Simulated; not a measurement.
Values for one crystal, relaxed and computed with r²SCAN+D4 in a plane-wave PAW code; other levels are named.

* **Volume per atom**: 18.97 Å³
* **Electronic character**: metallic (no gap)
* **Formation energy from the elements (no fitted shifts)**: -0.97 eV/atom
* **Bulk modulus (Birch–Murnaghan fit)**: 32.6 GPa
* **Gap with spin–orbit coupling**: none (metallic)
* **Density of states at the Fermi level**: 0.10 states/eV per atom (mean over ±0.08 eV)
* **Pressure derivative B′**: 13.3

Task: Which compound is it?
A) CoZrS2, C2/m (S on 4i, Zr on 2c, Co on 2a)
B) TaS3, P2_1/m (Pearson symbol mP24)
C) TaSeS, P3m1 (Ta on 1a, Se on 1c, S on 1b)
D) Te2Mo, P2_1/m (Pearson symbol mP12)

Result: B, TaS3, P2_1/m (Pearson symbol mP24)

The first step of the workflow began from a Materials Project structure, measured or hypothetical; the Crystallography Open Database files this formula in space group No. 11, but the cells were not matched. Its standing as an ambient phase is unchecked. The r²SCAN+D4 relaxation kept the symmetry of its start; its stability against distortions is not shown here. No spin polarisation was allowed. The measured gap is 0.18 eV (Peierls (charge-density-wave) gap 2Δ*, photoconduction spectrum; not a band gap of the undistorted cell; 0 K or low temperature; as given in V.E. Minakova, V.F. Nasretdinova, S.V. Zaitsev-Zotov, Physica B Condensed Matter (2014), arXiv:1411.0167), which this level misses. The references are the lowest solids computed at this level, not always the standard phases. Scalar-relativistic: spin–orbit coupling is off unless named, which matters more the heavier the elements.

Potentials: the later of the program's two PAW sets.
